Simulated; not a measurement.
## fcc Ag

The numbers are results of r²SCAN (PAW), not measurements.

Numerical settings: plane-wave cutoff 600 eV, 28×28×28 k mesh, Fermi–Dirac smearing of a width set by the program, no spin polarisation, scalar-relativistic PAW data made under PBE.

Cell (relaxed at this level):

```xyz
1
Lattice="0.0000 2.0520 2.0520 2.0520 0.0000 2.0520 2.0520 2.0520 0.0000" Properties=species:S:1:pos:R:3 pbc="T T T"
Ag     0.0000     0.0000     0.0000
```

| Item | Result |
|---|---|
| elastic constant C11 | 124 GPa |
| elastic constant C12 | 92.7 GPa |
| elastic constant C44 | 45.7 GPa |
| Voigt–Reuss–Hill bulk modulus | 103 GPa |
| polycrystal shear modulus (Hill average) | 29.8 GPa |
| Young modulus | 81.4 GPa |
| Poisson ratio | 0.368 |

Measured, for comparison: elastic constant C11 131 GPa, elastic constant C12 97.3 GPa, elastic constant C44 51.1 GPa (0 K, low-temperature values given for 0 K; zero-point effects included; as tabulated in Li et al. (2021), arXiv:2102.01972). Computed (rounded) less measured: elastic constant C11 -5 %, elastic constant C12 -5 %, elastic constant C44 -11 %.

Elastic constants are with the ions relaxed.

Static lattice: no zero-point or thermal effects.

Cost on a shared machine: around 11 core-minutes (rough).
